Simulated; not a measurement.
# AlBSi (quintet): one geometry, many settings

What do other methods and options give for AlBSi (quintet) at this geometry, and how long do they take?

Method: the settings change from run to run; program: unnamed code, Gaussian basis.

21 further runs of the same task are left out: 10 that didn't finish, 11 set aside as unsound or not needed.

### 1 The geometry

The geometry is a PBE0/def2-TZVP stationary point (not a proven minimum) of the parent state, kept for this charge and spin.

3 atoms, charge 0, spin multiplicity 5.

Atoms are counted from 1 here; the program's logs count them from 0.

Bond lengths: B1–Al2 2.038 Å, Al2–Si3 2.367 Å. Angles: B1–Al2–Si3 180.0°.

Geometry (Å):

```xyz
3

B     0.00000    0.00000   -2.14780
Al    0.00000    0.00000   -0.10960
Si    0.00000    0.00000    2.25740
```

### 2 NEVPT2(4,7)/def2-SVP

The input, in.yaml:

```yaml
crystal:
  periodic: [false, false, false]
  atoms:
    - {symbol: B, position_ang: [0.000000, 0.000000, -2.147800]}
    - {symbol: Al, position_ang: [0.000000, 0.000000, -0.109600]}
    - {symbol: Si, position_ang: [0.000000, 0.000000, 2.257400]}
basis:
  gaussian: {orbitals: def2-SVP, point_charges: [{charge: -0.50, position_ang: [3.331, 0.388, 0.693]}]}
magnetization: {spin_polarized: false, initial_magnetization: 4}
correlation: {method: sc_nevpt2, electrons: valence, active_space: {window: {electrons: 4, orbitals: 7}, states: [{multiplicity: 5, weights: [0.5, 0.5, 1, 1]}], root: 0}}
accuracy: high
```

On the command line:

```bash
dft run in.yaml --threads 1 --pin off --events-out ev --progress --plain --max-ram 2393MiB
```

The program printed:

```text
Functional definition: HF
  name "HF"
  cite "Fock, Z. Phys. 61, 126 (1930) doi:10.1007/BF01340294"
  parent pbe
  exchange = exact_x
  correlation = 0
863 factors; integrals over basis functions are off by at most 3.5e-9 eV
mean field evaluation 1: about -15104.3676 eV, gradient 7.4e0 eV
mean field evaluation 2: about -15104.4046 eV, gradient 7.5e0 eV
mean field evaluation 4: about -15105.6489 eV, gradient 2.9e0 eV
mean field evaluation 8: about -15106.0830 eV, gradient 1.1e0 eV
mean field evaluation 16: about -15106.1170 eV, gradient 4.7e-4 eV
mean field evaluation 32: about -15106.1153 eV, gradient 1.4e-1 eV
mean field evaluation 64: about -15106.1068 eV, gradient 6.9e-1 eV
mean field evaluation 96: about -15106.0424 eV, gradient 1.4e0 eV
mean field evaluation 128: about -15104.3374 eV, gradient 2.8e0 eV
mean field evaluation 160: about -15106.1139 eV, gradient 3.2e-1 eV
mean field evaluation 192: about -15106.1170 eV, gradient 4.3e-7 eV
mean field -15106.11698806 eV, -555.1395600175 hartree, gradient 1.9e-8 eV, S^2 6.000000; 13 other end points of the search recorded, 0 dependent functions left out
reference -15106.11698806 eV, -555.1395600175 hartree; 18, 14 occupied and 32, 36 virtual orbitals, 863 factors
state -15106.31096416 eV, -555.1466885074 hartree
state -15106.24815870 eV, -555.1443804496 hartree
state -15105.09610030 eV, -555.1020430843 hartree
state -15104.89310611 eV, -555.0945831854 hartree
state -15106.31096416 eV, -555.1466885074 hartree; corrected -15110.22972102 eV, -555.2907001659 hartree
state -15106.24815870 eV, -555.1443804496 hartree; corrected -15110.16296598 eV, -555.2882469634 hartree
state -15105.09610030 eV, -555.1020430843 hartree; corrected -15109.06395094 eV, -555.2478589058 hartree
state -15104.89310611 eV, -555.0945831854 hartree; corrected -15108.87671780 eV, -555.2409782145 hartree
Total energy: -15110.22972102 eV, -555.2907001659 hartree
```

It took 3.6 s on 1 thread of AMD EPYC 9R45, shared host.

From the report: 35 determinants; active occupations (of the averaged states) 1.00, 0.75, 0.75, 0.69, 0.69, 0.07, 0.06.

### 3 CASSCF(6,5)/def2-SVP

The input, in.yaml:

```yaml
crystal:
  periodic: [false, false, false]
  atoms:
    - {symbol: B, position_ang: [0.000000, 0.000000, -2.147800]}
    - {symbol: Al, position_ang: [0.000000, 0.000000, -0.109600]}
    - {symbol: Si, position_ang: [0.000000, 0.000000, 2.257400]}
basis:
  gaussian: {orbitals: def2-SVP, point_charges: [{charge: -0.50, position_ang: [4.749, -0.693, -0.134]}]}
magnetization: {spin_polarized: false, initial_magnetization: 4}
correlation: {active_space: {window: {electrons: 6, orbitals: 5}}}
output: {forces: true}
```

The command is unchanged.

The program printed (excerpt; [...] marks lines left out):

```text
Functional definition: HF
  name "HF"
  cite "Fock, Z. Phys. 61, 126 (1930) doi:10.1007/BF01340294"
  parent pbe
[...]
468 factors; integrals over basis functions are off by at most 9.9e-4 eV
[...]
mean field -15106.02563582 eV, -555.1362028845 hartree, gradient 1.8e-7 eV, S^2 6.000000; 15 other end points of the search recorded, 0 dependent functions left out
reference -15106.02563582 eV, -555.1362028845 hartree; 18, 14 occupied and 32, 36 virtual orbitals, 468 factors
state -15106.02563582 eV, -555.1362028845 hartree
[...]
Total energy: -15106.02563582 eV, -555.1362028845 hartree
Atom 0 at     0.000000     0.000000    -2.147800 Å, force     0.000925    -0.000135    -0.740834 eV/Å
Atom 1 at     0.000000     0.000000    -0.109600 Å, force     0.126441    -0.018451     1.027461 eV/Å
Atom 2 at     0.000000     0.000000     2.257400 Å, force    -0.065225     0.009518    -0.254040 eV/Å
Dipole moment:     0.159636    -0.023295    -0.588897 e Å
```

Run time: 4.6 s. Hardware: 1 thread of AMD EPYC 9R45, shared host.

From the report: 5 determinants; active occupations 2.00, 1.00, 1.00, 1.00, 1.00. With so small a space the active step adds no correlation: the energy is the mean field's.

### 4 MRCISD+Q(10,7)/STO-3G

The input, in.yaml:

```yaml
crystal:
  periodic: [false, false, false]
  atoms:
    - {symbol: B, position_ang: [0.000000, 0.000000, -2.147800]}
    - {symbol: Al, position_ang: [0.000000, 0.000000, -0.109600]}
    - {symbol: Si, position_ang: [0.000000, 0.000000, 2.257400]}
basis:
  gaussian: {orbitals: STO-3G}
magnetization: {spin_polarized: false, initial_magnetization: 4}
correlation: {method: fic_mrcisd_q, electrons: outside_noble_gas, active_space: {window: {electrons: 10, orbitals: 7}, states: [{multiplicity: 5, weights: [1, 1, 1, 1]}]}}
```

Launched as before.

The program printed:

```text
Functional definition: HF
  name "HF"
  cite "Fock, Z. Phys. 61, 126 (1930) doi:10.1007/BF01340294"
  parent pbe
  exchange = exact_x
  correlation = 0
380 factors; integrals over basis functions are off by at most 3.2e-8 eV
mean field evaluation 1: about -14927.8579 eV, gradient 9.4e0 eV
mean field evaluation 2: about -14927.8676 eV, gradient 9.4e0 eV
mean field evaluation 4: about -14929.1609 eV, gradient 2.7e0 eV
mean field evaluation 8: about -14929.6649 eV, gradient 3.5e-1 eV
mean field evaluation 16: about -14928.2888 eV, gradient 5.8e0 eV
mean field evaluation 32: about -14929.2623 eV, gradient 8.4e-3 eV
mean field evaluation 64: about -14928.6802 eV, gradient 2.5e0 eV
mean field evaluation 96: about -14929.5696 eV, gradient 1.6e0 eV
mean field evaluation 128: about -14929.6482 eV, gradient 1.2e0 eV
mean field -14929.67033167 eV, -548.6552649949 hartree, gradient 8.2e-6 eV, S^2 6.000000; 10 other end points of the search recorded, 0 dependent functions left out
reference -14929.67033167 eV, -548.6552649949 hartree; 18, 14 occupied and 5, 9 virtual orbitals, 380 factors
state -14929.42641642 eV, -548.6463012746 hartree
state -14925.37913675 eV, -548.4975664902 hartree
state -14925.02297073 eV, -548.4844776304 hartree
state -14924.26872117 eV, -548.4567594705 hartree
contracted CI cycle   1: correlation 0.00000000 eV, 0.0000000000 hartree, residual 8.01e0 eV
contracted CI cycle   2: correlation -2.24460884 eV, -0.0824878533 hartree, residual 2.24e0 eV
contracted CI cycle   3: correlation -2.47918478 eV, -0.0911083602 hartree, residual 8.88e-1 eV
contracted CI cycle   4: correlation -2.52157134 eV, -0.0926660376 hartree, residual 5.15e-1 eV
contracted CI cycle   5: correlation -2.53980465 eV, -0.0933360992 hartree, residual 3.53e-1 eV
contracted CI cycle   6: correlation -2.54671269 eV, -0.0935899652 hartree, residual 1.91e-1 eV
contracted CI cycle   7: correlation -2.54839027 eV, -0.0936516151 hartree, residual 8.44e-2 eV
contracted CI cycle   8: correlation -2.54867891 eV, -0.0936622225 hartree, residual 3.56e-2 eV
contracted CI cycle   9: correlation -2.54873378 eV, -0.0936642387 hartree, residual 1.40e-2 eV
contracted CI cycle  10: correlation -2.54874249 eV, -0.0936645590 hartree, residual 5.76e-3 eV
contracted CI cycle  11: correlation -2.54874405 eV, -0.0936646162 hartree, residual 2.54e-3 eV
contracted CI cycle  12: correlation -2.54874432 eV, -0.0936646261 hartree, residual 8.67e-4 eV
contracted CI cycle  13: correlation -2.54874435 eV, -0.0936646272 hartree, residual 3.07e-4 eV
state -14929.42641642 eV, -548.6463012746 hartree; corrected -14932.39944334 eV, -548.7555579988 hartree
contracted CI cycle   1: correlation 0.00000000 eV, 0.0000000000 hartree, residual 8.76e0 eV
contracted CI cycle   2: correlation -3.23260091 eV, -0.1187958924 hartree, residual 3.18e0 eV
contracted CI cycle   3: correlation -3.88677093 eV, -0.1428361971 hartree, residual 1.65e0 eV
contracted CI cycle   4: correlation -4.06365845 eV, -0.1493366937 hartree, residual 9.73e-1 eV
contracted CI cycle   5: correlation -4.12802611 eV, -0.1517021616 hartree, residual 5.66e-1 eV
contracted CI cycle   6: correlation -4.15359013 eV, -0.1526416220 hartree, residual 3.69e-1 eV
contracted CI cycle   7: correlation -4.16316763 eV, -0.1529935885 hartree, residual 2.27e-1 eV
contracted CI cycle   8: correlation -4.16703174 eV, -0.1531355918 hartree, residual 1.59e-1 eV
contracted CI cycle   9: correlation -4.16870800 eV, -0.1531971933 hartree, residual 9.10e-2 eV
contracted CI cycle  10: correlation -4.16922129 eV, -0.1532160564 hartree, residual 4.72e-2 eV
contracted CI cycle  11: correlation -4.16934142 eV, -0.1532204710 hartree, residual 2.16e-2 eV
contracted CI cycle  12: correlation -4.16936595 eV, -0.1532213726 hartree, residual 9.62e-3 eV
contracted CI cycle  13: correlation -4.16936991 eV, -0.1532215182 hartree, residual 3.92e-3 eV
contracted CI cycle  14: correlation -4.16937055 eV, -0.1532215414 hartree, residual 1.49e-3 eV
contracted CI cycle  15: correlation -4.16937066 eV, -0.1532215458 hartree, residual 6.76e-4 eV
contracted CI cycle  16: correlation -4.16937069 eV, -0.1532215467 hartree, residual 3.31e-4 eV
state -14925.37913675 eV, -548.4975664902 hartree; corrected -14933.60256280 eV, -548.7997718235 hartree
contracted CI cycle   1: correlation 0.00000000 eV, 0.0000000000 hartree, residual 8.62e0 eV
contracted CI cycle   2: correlation -3.14319498 eV, -0.1155102848 hartree, residual 2.94e0 eV
contracted CI cycle   3: correlation -3.56200064 eV, -0.1309011090 hartree, residual 1.28e0 eV
contracted CI cycle   4: correlation -3.63348636 eV, -0.1335281608 hartree, residual 6.28e-1 eV
contracted CI cycle   5: correlation -3.65385705 eV, -0.1342767697 hartree, residual 3.11e-1 eV
contracted CI cycle   6: correlation -3.65986031 eV, -0.1344973858 hartree, residual 1.89e-1 eV
contracted CI cycle   7: correlation -3.66197750 eV, -0.1345751910 hartree, residual 1.14e-1 eV
contracted CI cycle   8: correlation -3.66276043 eV, -0.1346039630 hartree, residual 6.39e-2 eV
contracted CI cycle   9: correlation -3.66300237 eV, -0.1346128543 hartree, residual 3.11e-2 eV
contracted CI cycle  10: correlation -3.66304634 eV, -0.1346144701 hartree, residual 1.53e-2 eV
contracted CI cycle  11: correlation -3.66305550 eV, -0.1346148068 hartree, residual 6.92e-3 eV
contracted CI cycle  12: correlation -3.66305767 eV, -0.1346148864 hartree, residual 3.86e-3 eV
contracted CI cycle  13: correlation -3.66305862 eV, -0.1346149215 hartree, residual 2.90e-3 eV
contracted CI cycle  14: correlation -3.66305912 eV, -0.1346149397 hartree, residual 1.76e-3 eV
contracted CI cycle  15: correlation -3.66305930 eV, -0.1346149464 hartree, residual 9.98e-4 eV
contracted CI cycle  16: correlation -3.66305935 eV, -0.1346149483 hartree, residual 4.74e-4 eV
contracted CI cycle  17: correlation -3.66305936 eV, -0.1346149486 hartree, residual 2.25e-4 eV
state -14925.02297073 eV, -548.4844776304 hartree; corrected -14929.98275812 eV, -548.6667464550 hartree
contracted CI cycle   1: correlation 0.00000000 eV, 0.0000000000 hartree, residual 9.30e0 eV
contracted CI cycle   2: correlation -3.77855234 eV, -0.1388592371 hartree, residual 3.43e0 eV
contracted CI cycle   3: correlation -4.30624003 eV, -0.1582514022 hartree, residual 1.41e0 eV
contracted CI cycle   4: correlation -4.40921577 eV, -0.1620356908 hartree, residual 7.80e-1 eV
contracted CI cycle   5: correlation -4.47522263 eV, -0.1644613984 hartree, residual 8.12e-1 eV
contracted CI cycle   6: correlation -4.54011654 eV, -0.1668462053 hartree, residual 7.26e-1 eV
contracted CI cycle   7: correlation -4.57518615 eV, -0.1681349900 hartree, residual 4.51e-1 eV
contracted CI cycle   8: correlation -4.58693861 eV, -0.1685668849 hartree, residual 2.48e-1 eV
contracted CI cycle   9: correlation -4.58992816 eV, -0.1686767487 hartree, residual 1.44e-1 eV
contracted CI cycle  10: correlation -4.59106838 eV, -0.1687186511 hartree, residual 7.81e-2 eV
contracted CI cycle  11: correlation -4.59135246 eV, -0.1687290908 hartree, residual 3.31e-2 eV
contracted CI cycle  12: correlation 2.91839801 eV, 0.1072491487 hartree, residual 9.75e0 eV
contracted CI cycle  13: correlation -4.59139414 eV, -0.1687306223 hartree, residual 2.32e-2 eV
contracted CI cycle  14: correlation -4.59141352 eV, -0.1687313347 hartree, residual 9.42e-3 eV
contracted CI cycle  15: correlation 2.82780590 eV, 0.1039199502 hartree, residual 1.10e1 eV
contracted CI cycle  16: correlation -4.59141712 eV, -0.1687314669 hartree, residual 7.08e-3 eV
contracted CI cycle  17: correlation -4.59141894 eV, -0.1687315337 hartree, residual 2.97e-3 eV
contracted CI cycle  18: correlation -4.59141947 eV, -0.1687315532 hartree, residual 2.23e-3 eV
contracted CI cycle  19: correlation -4.59141979 eV, -0.1687315651 hartree, residual 1.54e-3 eV
contracted CI cycle  20: correlation -4.59141995 eV, -0.1687315708 hartree, residual 1.04e-3 eV
contracted CI cycle  21: correlation -4.59142002 eV, -0.1687315736 hartree, residual 7.47e-4 eV
contracted CI cycle  22: correlation -4.59142005 eV, -0.1687315745 hartree, residual 3.87e-4 eV
contracted CI cycle  23: correlation -4.59142005 eV, -0.1687315748 hartree, residual 1.52e-4 eV
contracted CI cycle  24: correlation -4.59142005 eV, -0.1687315748 hartree, residual 6.70e-5 eV
contracted CI cycle  25: correlation -4.59142005 eV, -0.1687315748 hartree, residual 2.69e-5 eV
contracted CI cycle  26: correlation -4.59142005 eV, -0.1687315748 hartree, residual 1.24e-5 eV
state -14924.26872117 eV, -548.4567594705 hartree; corrected -14935.15912199 eV, -548.8569743187 hartree
WARN: the results are in doubt because the state at -14924.26872117 eV, -548.4567594705 hartree has the weight 0.42 in contracted CI; more orbitals belong in the active space
Total energy: -14932.78597156 eV, -548.7697626490 hartree
In doubt: the state at -14924.26872117 eV, -548.4567594705 hartree has the weight 0.42 in contracted CI; more orbitals belong in the active space
```

Wall time 1.6 s (1 thread of AMD EPYC 9R45, shared host).

From the report: 8 determinants; active occupations (of the averaged states) 2.00, 1.97, 1.28, 1.25, 1.25, 1.25, 1.00. Mind the lines of doubt at the end of the log.

### 5 NEVPT4(SD)(6,6)/6-31G

The input, in.yaml:

```yaml
crystal:
  periodic: [false, false, false]
  atoms:
    - {symbol: B, position_ang: [0.000000, 0.000000, -2.147800]}
    - {symbol: Al, position_ang: [0.000000, 0.000000, -0.109600]}
    - {symbol: Si, position_ang: [0.000000, 0.000000, 2.257400]}
basis:
  gaussian: {orbitals: 6-31G}
magnetization: {spin_polarized: false, initial_magnetization: 4}
correlation: {method: fic_nevpt4_sd, electrons: valence, active_space: {window: {electrons: 6, orbitals: 6}, states: [{multiplicity: 5, weights: [0.5, 1]}]}}
```

Same command.

The program printed (excerpt; [...] marks lines left out):

```text
Functional definition: HF
  name "HF"
  cite "Fock, Z. Phys. 61, 126 (1930) doi:10.1007/BF01340294"
  parent pbe
[...]
698 factors; integrals over basis functions are off by at most 1.1e-7 eV
[...]
mean field -15109.66790472 eV, -555.2700537979 hartree, gradient 2.6e-6 eV, S^2 6.000000; 12 other end points of the search recorded, 0 dependent functions left out
reference -15109.66790472 eV, -555.2700537979 hartree; 18, 14 occupied and 17, 21 virtual orbitals, 698 factors
state -15109.53134768 eV, -555.2650354190 hartree
state -15109.53134764 eV, -555.2650354175 hartree
state -15109.53134768 eV, -555.2650354190 hartree; corrected -15112.37376392 eV, -555.3694922893 hartree
state -15109.53134764 eV, -555.2650354175 hartree; corrected -15112.37376388 eV, -555.3694922878 hartree
an earlier search ended where averaged states of different weights were degenerate, so these states were given the mean of their weights and the orbitals were optimised with it
Total energy: -15112.37376390 eV, -555.3694922885 hartree
```

Wall time 2.3 s (1 thread of AMD EPYC 9R45, shared host).

From the report: 8 determinants; active occupations (of the averaged states) 1.96, 1.00, 1.00, 1.00, 0.52, 0.52.

### 6 NEVPT2(6,7)/6-31G

The input, in.yaml:

```yaml
crystal:
  periodic: [false, false, false]
  atoms:
    - {symbol: B, position_ang: [0.000000, 0.000000, -2.147800]}
    - {symbol: Al, position_ang: [0.000000, 0.000000, -0.109600]}
    - {symbol: Si, position_ang: [0.000000, 0.000000, 2.257400]}
basis:
  gaussian: {orbitals: 6-31G}
magnetization: {spin_polarized: false, initial_magnetization: 4}
correlation: {method: sc_nevpt2, electrons: outside_noble_gas, active_space: {window: {electrons: 6, orbitals: 7}, states: [{multiplicity: 5, weights: [0.5, 1]}]}}
scf: {lower_state_search: light}
```

Launched as before.

The program printed (excerpt; [...] marks lines left out):

```text
Functional definition: HF
  name "HF"
  cite "Fock, Z. Phys. 61, 126 (1930) doi:10.1007/BF01340294"
  parent pbe
[...]
698 factors; integrals over basis functions are off by at most 1.1e-7 eV
[...]
mean field -15109.66790472 eV, -555.2700537979 hartree, gradient 2.6e-6 eV, S^2 6.000000; 12 other end points of the search recorded, 0 dependent functions left out
reference -15109.66790472 eV, -555.2700537979 hartree; 18, 14 occupied and 17, 21 virtual orbitals, 698 factors
state -15110.09539296 eV, -555.2857637008 hartree
state -15110.09539296 eV, -555.2857637008 hartree
state -15110.09539296 eV, -555.2857637008 hartree; corrected -15111.86359358 eV, -555.3507438751 hartree
state -15110.09539296 eV, -555.2857637008 hartree; corrected -15111.86359358 eV, -555.3507438750 hartree
an earlier search ended where averaged states of different weights were degenerate, so these states were given the mean of their weights and the orbitals were optimised with it
Total energy: -15111.86359358 eV, -555.3507438751 hartree
```

Wall time 2.4 s (1 thread of AMD EPYC 9R45, shared host).

From the report: 36 determinants; active occupations (of the averaged states) 1.96, 1.00, 1.00, 0.99, 0.52, 0.52, 0.02.

### 7 CCSD(T) on UHF/6-31G

The input, in.yaml:

```yaml
crystal:
  periodic: [false, false, false]
  atoms:
    - {symbol: B, position_ang: [0.000000, 0.000000, -2.147800]}
    - {symbol: Al, position_ang: [0.000000, 0.000000, -0.109600]}
    - {symbol: Si, position_ang: [0.000000, 0.000000, 2.257400]}
basis:
  gaussian: {orbitals: 6-31G}
magnetization: {spin_polarized: true, initial_magnetization: 4}
correlation: {method: ccsd_t, electrons: outside_noble_gas, diis_vectors: 2}
```

Same command.

The program printed (excerpt; [...] marks lines left out):

```text
Functional definition: HF
  name "HF"
  cite "Fock, Z. Phys. 61, 126 (1930) doi:10.1007/BF01340294"
  parent pbe
[...]
404 factors; integrals over basis functions are off by at most 8.3e-5 eV
[...]
mean field -15109.71738447 eV, -555.2718721449 hartree, gradient 9.3e-6 eV, S^2 6.006783; 26 other end points of the search recorded, 0 dependent functions left out
determinant -15109.71738447 eV, -555.2718721449 hartree, with singles and doubles -15112.70033747 eV, -555.3814936457 hartree
determinant -15108.79518368 eV, -555.2379818911 hartree, with singles and doubles -15111.53399467 eV, -555.3386313384 hartree
determinant -15108.66627519 eV, -555.2332445912 hartree, with singles and doubles -15111.62388687 eV, -555.3419348159 hartree
determinant -15108.45876707 eV, -555.2256188086 hartree, with singles and doubles -15111.18682949 eV, -555.3258732536 hartree
[...]
determinant -15106.45961120 eV, -555.1521511856 hartree, with singles and doubles -15108.88325614 eV, -555.2412184943 hartree
determinant -15106.37296527 eV, -555.1489670063 hartree, with singles and doubles -15110.18739661 eV, -555.2891447727 hartree
determinant -15106.36673244 eV, -555.1487379539 hartree, with singles and doubles -15109.65044724 eV, -555.2694122473 hartree
11 core orbitals not correlated: weight in the atoms' cores, before any rotation towards them, 1.000 or more for the frozen orbitals, at most 0.000 for the correlated occupied ones
reference -15109.71738447 eV, -555.2718721449 hartree; 7, 3 occupied and 17, 21 virtual orbitals, 404 factors
second order -2.09409477 eV of doubles, -0.00000000 eV of singles
cycle   1  -2.98349046 eV  change   -5.4e-4 eV  update   4.5e-3
[...]
cycle  15  -2.98894102 eV  change    5.0e-6 eV  update   5.1e-6
perturbative correction -0.14015856 eV, -0.0051507319 hartree
Total energy: -15112.84648405 eV, -555.3868644334 hartree
```

Wall time 3.5 s (1 thread of AMD EPYC 9R45, shared host).

From the report: ⟨S²⟩ of the determinant 6.007 (pure quintet: 6.00); correlation -3.1291 eV; T1 0.050; largest double amplitude 0.10.

[end of part 1 of 2]
